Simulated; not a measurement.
2H WSe₂ was calculated with PBE (PAW).

Numerical settings: plane-wave cutoff 520 eV, 12×12×4 k mesh (along the axes of the cell as run), Fermi–Dirac smearing 0.01 eV, no spin polarisation, scalar-relativistic PAW data made under PBE.

Properties against volume:

Shape and atoms are relaxed at each volume.

| V (Å³/atom) | P (GPa) | direct gap at Γ (eV) | smallest gap on the k mesh (eV) | c (Å) |
|---|---|---|---|---|
| 23.082 | 0.17 | 2.887 | 1.396 | 14.520 |
| 23.563 | 0.07 | 2.925 | 1.430 | 14.812 |
| 24.044 | 0.01 | 2.959 | 1.461 | 15.107 |
| 24.525 | 0.00 | 2.991 | 1.490 | 15.406 |
| 25.006 | -0.04 | 3.021 | 1.513 | 15.707 |

The fundamental gap (1.45 eV at 24.044 Å³/atom, with added k points) lies elsewhere than Γ–Γ.

Measured, for comparison: band gap 1.2 eV (room temperature, not corrected to a static lattice, bulk 2H; as tabulated in Bastos et al. (2019), arXiv:1903.08112).

Note: the cell comes from a level without a dispersion term, which matters for the spacing of layers, chains or molecules.

Spin–orbit coupling is not included.

The program is a code for electronic structure.
